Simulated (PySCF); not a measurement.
**PH (SMILES [PH]) at UCAM-B3LYP/cc-pVTZ**

What is the vertical ionisation energy of PH at UCAM-B3LYP/cc-pVTZ? Input form: a Python script.

The calculation is run with PySCF 2.14.0.

6 further runs of the same task are left out: 6 set aside as unsound or not needed. Runs told in other sessions of the task aren't counted.

## (1) The molecule

PH has 2 atoms, charge 0, and is taken as a triplet. As SMILES, `[PH]`. The coordinates come from a GFN2-xTB relaxation.

Bond lengths: P1–H2 1.399 Å.

## (2) The energy at UCAM-B3LYP/cc-pVTZ

input.xyz reads:

```xyz
2

P      0.000000     0.000000     0.000000
H      0.000000     0.000000     1.399070
```

job.py reads:

```python
from pyscf import gto, dft

system = gto.M(
    atom='input.xyz',
    max_memory=1860,
    spin=2,
    basis='cc-pvtz',
    verbose=3,
)

mf = dft.UKS(system, xc='cam-b3lyp')
mf.conv_tol = 1e-10
mf.grids.level = 5
mf.kernel()
if not mf.converged:
    mf = mf.newton().run(mf.mo_coeff, mf.mo_occ)

energy = mf.e_tot
print('E = %.10f Eh' % energy)
```

Command:

```bash
OMP_NUM_THREADS=1 python job.py
```

The log of the run:

```text
WARN: HOMO -0.202422444959637 >= LUMO -0.202422444959643

converged SCF energy = -341.895628159502  <S^2> = 2.0066606  2S+1 = 3.0044371
E = -341.8956281595 Eh
```

Run time: 4.8 s. Hardware: 1 thread of Arm Neoverse V1, shared host; peak memory 0.26 GiB.

## (3) The doublet cation

mol.xyz reads:

```xyz
2
HP
P      0.000000     0.000000     0.000000
H      0.000000     0.000000     1.399070
```

calc.py reads:

```python
from pyscf import gto, dft

mol = gto.M(
    atom='mol.xyz',
    verbose=4,
    charge=1,
    max_memory=1860,
    basis='cc-pvtz',
    spin=1,
)

mf = dft.UKS(mol)
mf.xc = 'cam-b3lyp'
mf.conv_tol = 1e-10
mf.grids.level = 5
mf.kernel()
if not mf.converged:
    mf = mf.newton().run(mf.mo_coeff, mf.mo_occ)

e_final = mf.e_tot
print('E = %.10f Eh' % e_final)
```

Command:

```bash
OMP_NUM_THREADS=1 python calc.py
```

The log of the run:

```text
PySCF version 2.14.0

[INPUT] num. atoms = 2
[INPUT] num. electrons = 15
[INPUT] charge = 1
[INPUT] spin (= nelec alpha-beta = 2S) = 1
[INPUT] symmetry False subgroup None
[INPUT] Mole.unit = angstrom
[INPUT] Symbol           X                Y                Z      unit          X                Y                Z       unit  Magmom
[INPUT]  1 P      0.000000000000   0.000000000000   0.000000000000 AA    0.000000000000   0.000000000000   0.000000000000 Bohr   0.0
[INPUT]  2 H      0.000000000000   0.000000000000   1.399070000000 AA    0.000000000000   0.000000000000   2.643859129095 Bohr   0.0

nuclear repulsion = 5.67352467267542
number of shells = 15
number of NR pGTOs = 75
number of NR cGTOs = 48
basis = cc-pvtz
ecp = {}

******** <class 'pyscf.dft.uks.UKS'> ********
method = UKS
initial guess = minao
damping factor = 0
level_shift factor = 0
DIIS = <class 'pyscf.scf.diis.CDIIS'>
diis_start_cycle = 1
diis_space = 8
diis_damp = 0
SCF conv_tol = 1e-10
SCF conv_tol_grad = None
SCF max_cycles = 50
direct_scf = True
direct_scf_tol = 1e-13
number electrons alpha = 8  beta = 7
XC library pyscf.dft.libxc version 7.0.0
    S. Lehtola, C. Steigemann, M. J.T. Oliveira, and M. A.L. Marques.,  SoftwareX 7, 1–5 (2018)
XC functionals = cam-b3lyp
    T. Yanai, D. P. Tew, and N. C. Handy.,  Chem. Phys. Lett. 393, 51 (2004)
radial grids:
    Treutler-Ahlrichs [JCP 102, 346 (1995); DOI:10.1063/1.469408] (M4) radial grids

becke partition: Becke, JCP 88, 2547 (1988); DOI:10.1063/1.454033
pruning grids: <function nwchem_prune>
grids dens level: 5
symmetrized grids: False
atomic radii adjust function: <function treutler_atomic_radii_adjust>
small_rho_cutoff = 0
Set gradient conv threshold to 1e-05
tot grids = 67128
init E= -341.688189690497

[... the frontier-level lines of each cycle are left out ...]



cycle= 1 E= -341.4829708924  delta_E= 0.205  |g|= 0.219  |ddm|= 0.715
cycle= 2 E= -341.518670861731  delta_E= -0.0357  |g|= 0.0949  |ddm|= 0.379
cycle= 3 E= -341.521488964314  delta_E= -0.00282  |g|= 0.0106  |ddm|= 0.0637
cycle= 4 E= -341.521589618732  delta_E= -0.000101  |g|= 0.00256  |ddm|= 0.0158
cycle= 5 E= -341.521598251186  delta_E= -8.63e-06  |g|= 0.000574  |ddm|= 0.00419
cycle= 6 E= -341.521598693307  delta_E= -4.42e-07  |g|= 0.000125  |ddm|= 0.000864
cycle= 7 E= -341.521598714826  delta_E= -2.15e-08  |g|= 3.31e-05  |ddm|= 0.000188
cycle= 8 E= -341.521598717414  delta_E= -2.59e-09  |g|= 1.2e-05  |ddm|= 6.83e-05
cycle= 9 E= -341.521598717827  delta_E= -4.13e-10  |g|= 3.24e-06  |ddm|= 3.2e-05
cycle= 10 E= -341.521598717853  delta_E= -2.64e-11  |g|= 4.04e-07  |ddm|= 9.26e-06
Extra cycle  E= -341.521598717853  delta_E=    0  |g|= 1.74e-07  |ddm|= 5.84e-07
converged SCF energy = -341.521598717853  <S^2> = 0.75471703  2S+1 = 2.0047115
E = -341.5215987179 Eh
```

Wall time 4.8 s (1 thread of Arm Neoverse V1, shared host); peak memory 0.26 GiB.

## (4) Summary of results

Level: UCAM-B3LYP/cc-pVTZ.

| quantity | value |
| --- | --- |
| triplet PH: total energy | -341.89563 Eh |
| triplet PH: dipole moment | 0.52 D |
| triplet PH: HOMO energy (highest over α and β) | -8.56 eV |
| triplet PH: LUMO energy (lowest over α and β) | -1.86 eV |
| triplet PH: ⟨S²⟩ | 2.007 |
| doublet cation: total energy | -341.52160 Eh |
| doublet cation: HOMO energy (highest over α and β) | -17.24 eV |
| doublet cation: LUMO energy (lowest over α and β) | -11.77 eV |
| doublet cation: ⟨S²⟩ | 0.755 |
| vertical ionisation energy (to the doublet cation) | 10.178 eV |

The vertical ionisation energy comes to 10.18 eV (235 kcal/mol).
